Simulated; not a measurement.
# CH3Cl (triplet): one geometry, many settings at distance Cl1–H2 along a hydrogen transfer = 1.455 Å

What do other methods and options give for CH3Cl (triplet) at this geometry, and how long do they take?

Computed with an electronic-structure code, Gaussian basis. Level: the settings change from run to run.

3 further runs of the same task are left out: 3 that didn't finish.

### Step 1. The geometry

The geometry derives from fragments relaxed apart (PBE0/def2-TZVP) and kept rigid, so it is no stationary point. A hydrogen atom is moved between rigid fragments.

5 atoms, charge 0, spin multiplicity 3.

Atoms are counted from 1 here; the program's logs count them from 0.

Bond lengths: Cl1–H2 1.455 Å, C3–H4 1.079 Å, C3–H5 1.079 Å. Angles: H4–C3–H5 134.8°.

### Step 2. MP2 on UHF/def2-mTZVP

in.yaml reads:

```yaml
crystal:
  periodic: [false, false, false]
  atoms:
    - {symbol: Cl, position_ang: [-0.875453, 0.000000, 0.000000]}
    - {symbol: H, position_ang: [0.579547, 0.000000, 0.000000]}
    - {symbol: C, position_ang: [2.111547, 0.000000, 0.000000]}
    - {symbol: H, position_ang: [2.526015, 0.000000, 0.996161]}
    - {symbol: H, position_ang: [2.526015, 0.000000, -0.996161]}
basis:
  gaussian: {orbitals: def2-mTZVP}
magnetization: {spin_polarized: true, initial_magnetization: 2}
correlation: {method: mp2, electrons: valence}
accuracy: high
output: {forces: true}
```

On the command line:

```
> dft run in.yaml --threads 1 --pin off --events-out ev --progress --plain --max-ram 2393MiB
```

Output:

```text
Functional definition: HF
  name "HF"
  cite "Fock, Z. Phys. 61, 126 (1930) doi:10.1007/BF01340294"
  parent pbe
  exchange = exact_x
  correlation = 0
885 factors; integrals over basis functions are off by at most 5.8e-9 eV
mean field evaluation 1: about -13577.2613 eV, gradient 1.1e1 eV
mean field evaluation 2: about -13577.2967 eV, gradient 1.1e1 eV
mean field evaluation 4: about -13578.5238 eV, gradient 1.9e0 eV
mean field evaluation 8: about -13578.5778 eV, gradient 1.2e-3 eV
mean field evaluation 16: about -13578.5778 eV, gradient 3.5e-8 eV
mean field -13578.57781590 eV, -499.0035308437 hartree, gradient 3.5e-8 eV, S^2 2.046745; 0 other end points of the search recorded, 0 dependent functions left out
6 core orbitals not correlated: weight in the atoms' cores, before any rotation towards them, 1.000 or more for the frozen orbitals, at most 0.000 for the correlated occupied ones
reference -13578.57781590 eV, -499.0035308437 hartree; 8, 6 occupied and 36, 38 virtual orbitals, 885 factors
second order -6.56980455 eV of doubles, -0.00000000 eV of singles
the calculation of the forces begins
Total energy: -13585.14762045 eV, -499.2449667077 hartree
Atom 0 at    -0.875453     0.000000     0.000000 Å, force     1.212766    -0.000000    -0.000000 eV/Å
Atom 1 at     0.579547     0.000000     0.000000 Å, force    -1.033181     0.000000     0.000000 eV/Å
Atom 2 at     2.111547     0.000000     0.000000 Å, force    -0.080077    -0.000000    -0.000000 eV/Å
Atom 3 at     2.526015     0.000000     0.996161 Å, force    -0.049754     0.000000    -0.167567 eV/Å
Atom 4 at     2.526015     0.000000    -0.996161 Å, force    -0.049754    -0.000000     0.167567 eV/Å
Dipole moment:     0.652853    -0.000000    -0.000000 e Å
```

Run time: 1.5 s. Hardware: 1 thread of Arm Neoverse V2, shared host.

From the report: ⟨S²⟩ of the determinant 2.047 (pure triplet: 2.00).

### Step 3. MP2 on ROHF/def2-SVP

Changes to in.yaml since step 2:

```diff
@@ -9,6 +9,6 @@
 basis:
-  gaussian: {orbitals: def2-mTZVP}
-magnetization: {spin_polarized: true, initial_magnetization: 2}
-correlation: {method: mp2, electrons: valence}
-accuracy: high
-output: {forces: true}
+  gaussian: {orbitals: def2-SVP}
+magnetization: {spin_polarized: false, initial_magnetization: 2}
+hamiltonian: {pseudopotentials: {relativity: scalar}}
+correlation: {method: mp2, electrons: outside_noble_gas}
+scf: {lower_state_search: off}
```

The command is unchanged.

Output:

```text
Functional definition: HF
  name "HF"
  cite "Fock, Z. Phys. 61, 126 (1930) doi:10.1007/BF01340294"
  parent pbe
  exchange = exact_x
  correlation = 0
these checks for a lower state are left out or cut short: stability, starts, cluster_reference, orbital_swaps, neighbouring_geometries, increment
466 factors; integrals over basis functions are off by at most 1.6e-3 eV
mean field evaluation 1: about -13606.5014 eV, gradient 1.3e1 eV
mean field evaluation 2: about -13606.5030 eV, gradient 1.3e1 eV
mean field evaluation 4: about -13607.4437 eV, gradient 2.1e0 eV
mean field evaluation 8: about -13607.4857 eV, gradient 1.8e-3 eV
mean field -13607.48573112 eV, -500.0658771337 hartree, gradient 3.7e-6 eV, S^2 2.000000; 0 other end points of the search recorded, 0 dependent functions left out
6 core orbitals not correlated: weight in the atoms' cores, before any rotation towards them, 1.000 or more for the frozen orbitals, at most 0.000 for the correlated occupied ones
reference -13607.48573112 eV, -500.0658771337 hartree; 8, 6 occupied and 33, 35 virtual orbitals, 466 factors
second order -6.85842886 eV of doubles, -0.13074193 eV of singles
Total energy: -13614.47490191 eV, -500.3227244228 hartree
Relativity: scalar
Checks for a lower state left out: stability, starts, cluster_reference, orbital_swaps, neighbouring_geometries, increment
```

It took 0.18 s on 1 thread of Arm Neoverse V2, shared host.

### Step 4. CCSD(T)/6-31G

Changes to in.yaml since step 3:

```diff
@@ -9,6 +9,5 @@
 basis:
-  gaussian: {orbitals: def2-SVP}
+  gaussian: {orbitals: 6-31G}
 magnetization: {spin_polarized: false, initial_magnetization: 2}
-hamiltonian: {pseudopotentials: {relativity: scalar}}
-correlation: {method: mp2, electrons: outside_noble_gas}
-scf: {lower_state_search: off}
+hamiltonian: {xc: {name: B3LYP}}
+correlation: {method: ccsd_t, electrons: all}
```

Launched as before.

Output:

```text
Functional definition: B3LYP
  name "B3LYP"
  cite "Stephens, Devlin, Chabalowski & Frisch, J. Phys. Chem. 98, 11623 (1994) doi:10.1021/j100096a001"
  cite "Becke, Phys. Rev. A 38, 3098 (1988) doi:10.1103/PhysRevA.38.3098"
  cite "Lee, Yang & Parr, Phys. Rev. B 37, 785 (1988) doi:10.1103/PhysRevB.37.785"
  cite "Vosko, Wilk & Nusair, Can. J. Phys. 58, 1200 (1980) doi:10.1139/p80-159"
  parameter a0 = 0.2
  parameter ax = 0.72
  parameter ac = 0.81
  exchange = (1 - a0 - ax)*slater_x + ax*b88_x + a0*exact_x
  correlation = (1 - ac)*vwn_rpa_c + ac*lyp_c
363 factors; integrals over basis functions are off by at most 2.8e-4 eV
mean field evaluation 1: about -13602.8515 eV, gradient 1.7e1 eV
mean field evaluation 2: about -13602.9208 eV, gradient 1.7e1 eV
mean field evaluation 4: about -13603.7956 eV, gradient 3.2e0 eV
mean field evaluation 8: about -13603.8422 eV, gradient 8.8e-2 eV
mean field evaluation 16: about -13603.8423 eV, gradient 5.5e-5 eV
mean field -13603.84231968 eV, -499.9319842326 hartree, gradient 7.5e-6 eV, S^2 2.000000; 0 other end points of the search recorded, 0 dependent functions left out
reference -13576.35172398 eV, -498.9217234747 hartree; 14, 12 occupied and 14, 16 virtual orbitals, 363 factors
second order -3.28906481 eV of doubles, -0.34193112 eV of singles
cycle   1  -4.01202637 eV  change   -3.8e-1 eV  update   6.0e-2
cycle   2  -4.19363178 eV  change   -1.8e-1 eV  update   2.2e-2
cycle   3  -4.24739689 eV  change   -5.4e-2 eV  update   9.3e-3
cycle   4  -4.25077638 eV  change   -3.4e-3 eV  update   3.1e-3
cycle   5  -4.25076796 eV  change    8.4e-6 eV  update   1.2e-3
cycle   6  -4.25107479 eV  change   -3.1e-4 eV  update   5.0e-4
cycle   7  -4.25123104 eV  change   -1.6e-4 eV  update   1.4e-4
cycle   8  -4.25125865 eV  change   -2.8e-5 eV  update   4.8e-5
cycle   9  -4.25125849 eV  change    1.6e-7 eV  update   2.1e-5
perturbative correction -0.05816672 eV, -0.0021375874 hartree
Total energy: -13580.66114919 eV, -499.0800919301 hartree
```

Run time: 1.4 s. Hardware: 1 thread of Arm Neoverse V2, shared host.

From the report: correlation -4.3094 eV; T1 0.017; largest double amplitude 0.08. The orbitals are Kohn-Sham ones, so correlation energy and T1 don't compare with those on Hartree-Fock orbitals.

### Step 5. CCSD(T) on UHF/cc-pVDZ

Changes to in.yaml since step 4:

```diff
@@ -9,5 +9,6 @@
 basis:
-  gaussian: {orbitals: 6-31G}
-magnetization: {spin_polarized: false, initial_magnetization: 2}
-hamiltonian: {xc: {name: B3LYP}}
-correlation: {method: ccsd_t, electrons: all}
+  gaussian: {orbitals: cc-pVDZ}
+magnetization: {spin_polarized: true, initial_magnetization: 2}
+correlation: {method: ccsd_t, electrons: outside_noble_gas}
+scf: {lower_state_search: full}
+output: {forces: true}
```

Same command.

Output:

```text
Functional definition: HF
  name "HF"
  cite "Fock, Z. Phys. 61, 126 (1930) doi:10.1007/BF01340294"
  parent pbe
  exchange = exact_x
  correlation = 0
456 factors; integrals over basis functions are off by at most 1.4e-3 eV
mean field evaluation 1: about -13577.2549 eV, gradient 1.1e1 eV
mean field evaluation 2: about -13577.2555 eV, gradient 1.1e1 eV
mean field evaluation 4: about -13578.4083 eV, gradient 1.9e0 eV
mean field evaluation 8: about -13578.4608 eV, gradient 8.8e-4 eV
mean field evaluation 16: about -13578.4594 eV, gradient 2.0e-1 eV
mean field evaluation 32: about -13537.0548 eV, gradient 2.9e1 eV
mean field evaluation 64: about -13575.3638 eV, gradient 5.1e-1 eV
mean field evaluation 96: about -13575.3762 eV, gradient 6.3e-4 eV
mean field -13578.46081027 eV, -498.9992309662 hartree, gradient 1.5e-6 eV, S^2 2.043210; 4 other end points of the search recorded, 0 dependent functions left out
determinant -13578.46081027 eV, -498.9992309662 hartree, with singles and doubles -13586.24477293 eV, -499.2852863178 hartree
determinant -13575.37620363 eV, -498.8858737628 hartree, with singles and doubles -13583.37779127 eV, -499.1799266851 hartree
determinant -13575.36825863 eV, -498.8855817895 hartree, with singles and doubles -13583.37254717 eV, -499.1797339678 hartree
6 core orbitals not correlated: weight in the atoms' cores, before any rotation towards them, 1.000 or more for the frozen orbitals, at most 0.000 for the correlated occupied ones
reference -13578.46081027 eV, -498.9992309662 hartree; 8, 6 occupied and 33, 35 virtual orbitals, 456 factors
second order -6.77659753 eV of doubles, -0.00000000 eV of singles
cycle   1  -7.78415203 eV  change   -1.9e-4 eV  update   7.3e-4
cycle   2  -7.78443465 eV  change   -2.8e-4 eV  update   5.0e-4
cycle   3  -7.78446857 eV  change   -3.4e-5 eV  update   2.1e-4
cycle   4  -7.78447206 eV  change   -3.5e-6 eV  update   5.6e-5
cycle   5  -7.78453524 eV  change   -6.3e-5 eV  update   1.7e-5
cycle   6  -7.78456693 eV  change   -3.2e-5 eV  update   6.2e-6
cycle   7  -7.78456490 eV  change    2.0e-6 eV  update   1.7e-6
perturbative correction -0.14984113 eV, -0.0055065599 hartree
the calculation of the forces begins
Total energy: -13586.39521630 eV, -499.2908150096 hartree
Atom 0 at    -0.875453     0.000000     0.000000 Å, force     1.169257     0.000000     0.000000 eV/Å
Atom 1 at     0.579547     0.000000     0.000000 Å, force    -0.780930    -0.000000     0.000000 eV/Å
Atom 2 at     2.111547     0.000000     0.000000 Å, force    -0.957320     0.000000     0.000000 eV/Å
Atom 3 at     2.526015     0.000000     0.996161 Å, force     0.284496     0.000000     0.532800 eV/Å
Atom 4 at     2.526015     0.000000    -0.996161 Å, force     0.284496    -0.000000    -0.532800 eV/Å
Dipole moment:     0.572740     0.000000     0.000000 e Å
```

It took 6 s on 1 thread of Arm Neoverse V2, shared host.

From the report: ⟨S²⟩ of the determinant 2.043 (pure triplet: 2.00); correlation -7.9344 eV; T1 0.013; largest double amplitude 0.06.

### Step 6. The runs in one table

Where basis and cores are those of an earlier UCCSDT(Q)/cc-pVDZ run (-13586.4291 eV), and the state is the same kind, the miss against it is given.

| level | correlated | functions | energy (eV) | from UCCSDT(Q) (meV) | time |
| --- | --- | --- | --- | --- | --- |
| MP2 on UHF/def2-mTZVP | valence | 50 | -13585.1476 |  | 1.5 s |
| MP2 on ROHF/def2-SVP (relativity set) | outside noble gas | 47 | -13614.4749 |  | 0.18 s |
| CCSD(T)/6-31G (on B3LYP orbitals) | all | 28 | -13580.6611 |  | 1.4 s |
| CCSD(T) on UHF/cc-pVDZ | outside noble gas | 47 | -13586.3952 | 33.9 | 6 s |

### Step 7. Summary of results

```
quantity                                          value
    runs                                              4
quickest  MP2 on ROHF/def2-SVP (relativity set), 0.18 s
 slowest                    CCSD(T) on UHF/cc-pVDZ, 6 s
```

In words: Total energies in different bases, with other cores or another treatment of relativity can't be set against each other. CCSD(T) on UHF/cc-pVDZ took 34 times as long as MP2 on ROHF/def2-SVP (relativity set); the jobs differ in more than the method.
